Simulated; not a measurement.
System: chalcopyrite ZnGeP2. Method: r²SCAN+rVV10 (plane waves, PAW).

Settings: plane-wave cutoff 560 eV, 10×10×10 k mesh, Fermi–Dirac smearing 0.01 eV, scalar-relativistic PAW data made under PBE.

Properties against volume (c/a stays at 1.971):

Shape and atoms are relaxed at each volume.

```csv
V (Å³/atom),P (GPa),direct gap at Γ (eV),smallest gap on the k mesh (eV)
18.923,3.89,1.467,1.342
19.317,1.84,1.513,1.374
19.711,0.00,1.555,1.403
20.105,-1.65,1.599,1.429
20.500,-3.12,1.618,1.450
```

The fundamental gap (1.38 eV at the equilibrium volume, with added k points) lies elsewhere than Γ–Γ.

Measured, for comparison: band gap 2.05 eV (temperature not stated, no zero-point or thermal correction, pseudodirect, our sources range from 1.80 to 2.20; as tabulated in Rashkeev et al. (1999), arXiv:cond-mat/9809378).

Note: the bulk modulus comes from volumes at which shape and atoms were relaxed.

Spin–orbit coupling is not included.
